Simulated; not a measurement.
**Question.** ZnF$_{2}$ (rutile, P4_2/mnm) is relaxed with DFT-r²SCAN with PAW potentials. What lattice parameters of the conventional cell result?

**Answer.** a = 4.703 Å, c = 3.128 Å.

**Question.** Give the free coordinates with the occupied sites.

**Answer.** In one choice of origin and axes:

```
atom  site  symmetry       x       y       z
----  ----  --------  ------  ------  ------
Zn      2a      m.mm  0.0000  0.0000  0.0000
F       4f      m.2m  0.3032  0.3032  0.0000
```

**Question.** Is it a metal or does it have a gap at this level?

**Answer.** A gap of 4.28 eV, direct.

Measured, for comparison: gap (eV) 7.50 [temperature not stated; as given in Dominik Kurzydłowski, Anna Oleksiak, Sharad Babu Pillai et al., Inorganic Chemistry (2020), arXiv:1912.01850] against 4.28; a (Å) 4.704 [room temperature; as given in Dominik Kurzydłowski, Anna Oleksiak, Sharad Babu Pillai et al., Inorganic Chemistry (2020), arXiv:1912.01850] against 4.703; c (Å) 3.134 [room temperature; as given in Dominik Kurzydłowski, Anna Oleksiak, Sharad Babu Pillai et al., Inorganic Chemistry (2020), arXiv:1912.01850] against 3.128. The calculation is for a static lattice.

The r²SCAN relaxation kept the symmetry of its start.

Potentials: the later of the program's two PAW sets.
